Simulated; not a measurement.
With PBEsol in a plane-wave PAW code, CeO2 in the fluorite structure (Fm-3m) relaxes to a = 5.398 Å. Ce has 8 nearest neighbours from 2.34 Å (cubic); O has 4 nearest neighbours from 2.34 Å (tetrahedral). Against the elements it lies at -3.46 eV/atom, with no fitted shifts.

The Kohn–Sham gap is 1.98 eV (indirect). The valence maximum lies on the K–Γ line, 28 % of the way from K and the conduction minimum at L (4 equivalent valleys). Gap from PBEsol with spin–orbit coupling: 1.90 eV. Electrons at the band edge weigh 1.3, 11, 11 mₑ (principal values). The hole mass is 1.1, 1.3, 2.0 mₑ (principal values).

An equation-of-state fit gives a bulk modulus of 192 GPa. The relaxed-ion elastic constants in GPa are C11 = 358, C12 = 109, C44 = 59.2. The elastic constants imply a Debye temperature near 469 K. Perturbation theory gives ε∞ = 7.77. Letting the ions move raises it to ε0 = 28.6. Born charges are Ce +5.77, O -2.88 e. The phonon dispersion is stable (no imaginary branch). Without the LO–TO term the highest mode at Γ lies at 434 cm^-1.

Measured, for comparison: a (Å) 5.391 [0 K or low temperature; 0 K; as given in arXiv:2411.06536] against 5.398; B₀ (GPa) 220 [room temperature; as given in High Pressure Brillouin Spectroscopy and X-ray Diffraction of Cerium Dioxide, PMC8269805] against 192; ε∞ 5.31 [temperature not stated; as given in Toward a consistent prediction of defect chemistry in CeO2 (PMC9835833)] against 7.77. The calculation is for a static lattice.

The PBEsol relaxation kept the symmetry of its start. No spin polarisation was allowed. The 4f shell is in the valence. No Hubbard U is applied. The references are the lowest solids computed at this level, not always the standard phases (solids in place of the gases). Scalar-relativistic: spin–orbit coupling is off unless named, which matters more the heavier the elements.

Potentials: the later of the program's two PAW sets.
